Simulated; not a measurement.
**Computed properties of GaSe**

GaSe:
```cif
data_Ga4Se4
_chemical_formula_sum 'Ga4 Se4'
_space_group_name_H-M_alt 'P 1'
_space_group_IT_number 1
_cell_length_a 3.77181
_cell_length_b 3.77181
_cell_length_c 16.69332
_cell_angle_alpha 90.000
_cell_angle_beta 90.000
_cell_angle_gamma 120.000
loop_
_space_group_symop_operation_xyz
  'x, y, z'
loop_
_atom_site_label
_atom_site_type_symbol
_atom_site_fract_x
_atom_site_fract_y
_atom_site_fract_z
_atom_site_occupancy
Ga1 Ga 0.33333 0.66667 0.17693 1
Ga2 Ga 0.66667 0.33333 0.82307 1
Ga3 Ga 0.66667 0.33333 0.67693 1
Ga4 Ga 0.33333 0.66667 0.32307 1
Se1 Se 0.33333 0.66667 0.60787 1
Se2 Se 0.66667 0.33333 0.39213 1
Se3 Se 0.66667 0.33333 0.10787 1
Se4 Se 0.33333 0.66667 0.89213 1
```

Space group P6_3/mmc (No. 194); conventional cell a = b = 3.7718 Å, c = 16.6933 Å, α = β = 90.00°, γ = 120.00°.

Method: r²SCAN in a plane-wave PAW code. Structure relaxed to zero pressure with the same functional. Other levels are named where they apply.

### Cell and energy

```
Quantity                                                      Result
-----------------------------------------------------  -------------
Volume per atom                                             25.71 Å³
Density                                                   4.80 g/cm³
Formation energy from the elements (no fitted shifts)  -0.69 eV/atom
```

### Electronic structure

```
Item                                Value
-----------------------  ----------------
Band gap                 1.60 eV (direct)
Valence-band maximum                 at Γ
Conduction-band minimum              at Γ
```

Measured values beside these (the calculation is for a static lattice, so differences also hold thermal and zero-point effects unless the basis says static lattice):

| quantity | measured | r²SCAN | basis and source |
|---|---|---|---|
| gap (eV) | 2.02 | 1.60 (no spin–orbit coupling) | temperature not stated; as given in Sangtae Kim, Miso Lee, Changho Hong et al., Scientific Data (2020), doi:10.1038/s41597-020-00723-8 |

Symmetry was held in the r²SCAN relaxation. A crystal of weakly bound layers computed without a dispersion correction: the cell and the soft elastic constants depend strongly on that. The references are the lowest solids computed at this level, not always the standard phases. Scalar-relativistic: spin–orbit coupling is off unless named, which matters more the heavier the elements.

Potentials: the earlier of the program's two PAW sets. The files were generated under PBE; for other functionals the program regenerates the frozen cores, and for LDA and PBEsol the local potential too.
